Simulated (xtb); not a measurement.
xtb input (GFN2-xTB):

```bash
xtb mol.xyz --gfn 2 --ohess tight --chrg -1 --uhf 0
```
mol.xyz:
```
7

C     -0.55711157     0.58108971     0.03039617
O     -0.37095390     1.79926665     0.01484681
O     -1.78267330     0.03470258    -0.00700481
C      0.49974484    -0.45039835    -0.00401169
H      1.51004847     0.05159575     0.02988929
H      0.41052568    -1.03549340     0.86235748
H      0.42174281    -1.07864307    -0.85251925
```

Output:

```
-----------------------------------------------------------
     |                   =====================                   |
     |                           x T B                           |
     |                   =====================                   |
     |                         S. Grimme                         |
     |          Mulliken Center for Theoretical Chemistry        |
     |                    University of Bonn                     |
      -----------------------------------------------------------

   xtb is free software: you can redistribute it and/or modify it under
   the terms of the GNU Lesser General Public License as published by
   the Free Software Foundation, either version 3 of the License, or
   (at your option) any later version.

   xtb is distributed in the hope that it will be useful,
   but WITHOUT ANY WARRANTY; without even the implied warranty of
   MERCHANTABILITY or FITNESS FOR A PARTICULAR PURPOSE.  See the
   GNU Lesser General Public License for more details.

   Cite this work as:
   * C. Bannwarth, E. Caldeweyher, S. Ehlert, A. Hansen, P. Pracht,
     J. Seibert, S. Spicher, S. Grimme, WIREs Comput. Mol. Sci., 2020, 11,
     e01493. DOI: 10.1002/wcms.1493

   for GFN2-xTB:
   * C. Bannwarth, S. Ehlert and S. Grimme., J. Chem. Theory Comput., 2019,
     15, 1652-1671. DOI: 10.1021/acs.jctc.8b01176
   for GFN1-xTB:
   * S. Grimme, C. Bannwarth, P. Shushkov, J. Chem. Theory Comput., 2017,
     13, 1989-2009. DOI: 10.1021/acs.jctc.7b00118
   for GFN0-xTB:
   * P. Pracht, E. Caldeweyher, S. Ehlert, S. Grimme, ChemRxiv, 2019, preprint.
     DOI: 10.26434/chemrxiv.8326202.v1
   for GFN-FF:
   * S. Spicher and S. Grimme, Angew. Chem. Int. Ed., 2020, 59, 15665-15673.
     DOI: 10.1002/anie.202004239

   for ALPB and GBSA implicit solvation:
   * S. Ehlert, M. Stahn, S. Spicher, S. Grimme, J. Chem. Theory Comput.,
     2021, 17, 4250-4261. DOI: 10.1021/acs.jctc.1c00471

   for ddCOSMO and CPCM-X implicit solvation:
   * M. Stahn, S. Ehlert, S. Grimme, J. Phys. Chem. A,
     2023, XX, XXXX-XXXX. DOI: 10.1021/acs.jpca.3c04382

   for DFT-D4:
   * E. Caldeweyher, C. Bannwarth and S. Grimme, J. Chem. Phys., 2017,
     147, 034112. DOI: 10.1063/1.4993215
   * E. Caldeweyher, S. Ehlert, A. Hansen, H. Neugebauer, S. Spicher,
     C. Bannwarth and S. Grimme, J. Chem. Phys., 2019, 150, 154122.
     DOI: 10.1063/1.5090222
   * E. Caldeweyher, J.-M. Mewes, S. Ehlert and S. Grimme, Phys. Chem. Chem. Phys.
     2020, 22, 8499-8512. DOI: 10.1039/D0CP00502A

   for sTDA-xTB:
   * S. Grimme and C. Bannwarth, J. Chem. Phys., 2016, 145, 054103.
     DOI: 10.1063/1.4959605

   in the mass-spec context:
   * V. Asgeirsson, C. Bauer and S. Grimme, Chem. Sci., 2017, 8, 4879.
[...]
      molecular mass/u    :       59.0441039
   center of mass at/Å    :       -0.5653597       0.4993848       0.0077996
  moments of inertia/u·Å² :        0.4318563E+02   0.5139612E+02   0.9143026E+02
rotational constants/cm⁻¹ :        0.3903528E+00   0.3279943E+00   0.1843769E+00

 * 5 selected distances

     #   Z          #   Z                                           value/Å
     1   6 C        2   8 O                                       1.2392368
     1   6 C        3   8 O                                       1.2395440 (max)
     4   6 C        5   1 H                                       1.0890395 (min)
     4   6 C        6   1 H                                       1.0898966
     4   6 C        7   1 H                                       1.0897063

 * 2 distinct bonds (by element types)

   Z      Z             #   av. dist./Å        max./Å        min./Å
   1 H    6 C           3     1.0895475     1.0898966     1.0890395
   6 C    8 O           2     1.2393904     1.2395440     1.2392368

           -------------------------------------------------
          |               Frequency Printout                |
           -------------------------------------------------
 projected vibrational frequencies (cm⁻¹)
eigval :       -0.00    -0.00    -0.00     0.00     0.00     0.00
eigval :       -2.64   420.73   588.61   604.69   826.80   950.58
eigval :      968.55  1316.10  1321.70  1495.61  1496.82  1772.98
eigval :     2986.96  2992.73  2998.26
 reduced masses (amu)
   1: 11.61   2: 13.26   3: 12.85   4: 14.52   5: 14.13   6: 12.97   7:  2.12   8: 10.41
Molecule has no symmetry elements
It seems to be the C1 point group
   9:  8.50  10: 13.00  11: 12.58  12:  6.72  13:  5.25  14:  7.94  15:  9.64  16:  1.67
  17:  1.71  18: 13.12  19:  1.94  20:  1.46  21:  1.73
 IR intensities (km·mol⁻¹)
   1:  7.94   2:  7.97   3:  9.21   4: 18.54   5: 10.45   6: 10.33   7:  0.03   8:  0.10
   9: 22.32  10:  8.85  11:173.88  12: 50.39  13:  1.37  14:126.13  15:227.34  16:  0.32
  17:  0.32  18:715.90  19:105.51  20: 58.27  21: 89.25
 Raman intensities (Ä⁴*amu⁻¹)
   1:  0.00   2:  0.00   3:  0.00   4:  0.00   5:  0.00   6:  0.00   7:  0.00   8:  0.00
   9:  0.00  10:  0.00  11:  0.00  12:  0.00  13:  0.00  14:  0.00  15:  0.00  16:  0.00
  17:  0.00  18:  0.00  19:  0.00  20:  0.00  21:  0.00
 output can be read by thermo (or use thermo option).
 writing <g98.out> molden fake output.
 recommended (thermochemical) frequency scaling factor: 1.0
           -------------------------------------------------
          |             Thermodynamic Functions             |
           -------------------------------------------------

c1  symmetry found (for desy threshold:  0.10E+00) used in thermo
 inverting freq            1   2.6419721232500275

          ...................................................
          :                      SETUP                      :
          :.................................................:
          :  # frequencies                          15      :
          :  # imaginary freq.                       0      :
          :  linear?                             false      :
          :  only rotor calc.                    false      :
          :  symmetry                               c1      :
          :  rotational number                       1      :
          :  scaling factor                  1.0000000      :
          :  rotor cutoff                   50.0000000 cm⁻¹ :
          :  imag. cutoff                  -20.0000000 cm⁻¹ :
          :.................................................:

    mode    ω/cm⁻¹     T·S(HO)/kcal·mol⁻¹    T·S(FR)/kcal·mol⁻¹   T·S(vib)
   ------------------------------------------------------------------------
       1      2.64    -3.17707 (  0.00%)    -1.89863 (100.00%)    -1.89864
   ------------------------------------------------------------------------

   temp. (K)  partition function   enthalpy   heat capacity  entropy
                                   cal/mol     cal/K/mol   cal/K/mol   J/K/mol
 298.15  VIB   107.                 1092.574      6.410      8.654
         ROT  0.344E+05              888.752      2.981     23.740
         INT  0.367E+07             1981.327      9.391     32.394
         TR   0.439E+27             1481.254      4.968     38.130
         TOT                        3462.5807    14.3595    70.5246   295.0750

       T/K    H(0)-H(T)+PV         H(T)/Eh          T*S/Eh         G(T)/Eh
   ------------------------------------------------------------------------
    298.15    0.551797E-02    0.527757E-01    0.335085E-01    0.192672E-01
   ------------------------------------------------------------------------

         :::::::::::::::::::::::::::::::::::::::::::::::::::::
         ::                  THERMODYNAMIC                  ::
         :::::::::::::::::::::::::::::::::::::::::::::::::::::
         :: total free energy         -14.146888607288 Eh   ::
         ::.................................................::
         :: total energy              -14.166155788877 Eh   ::
         :: zero point energy           0.047257727335 Eh   ::
         :: G(RRHO) w/o ZPVE           -0.027990545746 Eh   ::
         :: G(RRHO) contrib.            0.019267181589 Eh   ::
         :::::::::::::::::::::::::::::::::::::::::::::::::::::

optimized geometry written to: xtbopt.xyz

           -------------------------------------------------
          | TOTAL ENERGY              -14.166155788877 Eh   |
          | TOTAL ENTHALPY            -14.113380087925 Eh   |
          | TOTAL FREE ENERGY         -14.146888607288 Eh   |
          | GRADIENT NORM               0.000149660785 Eh/α |
          | HOMO-LUMO GAP               5.334808272602 eV   |
Note: The following floating-point exceptions are signalling: IEEE_DENORMAL
normal termination of xtb
           -------------------------------------------------

------------------------------------------------------------------------
------------------------------------------------------------------------
 total:
 SCF:
 ANC optimizer:
 analytical hessian:
```
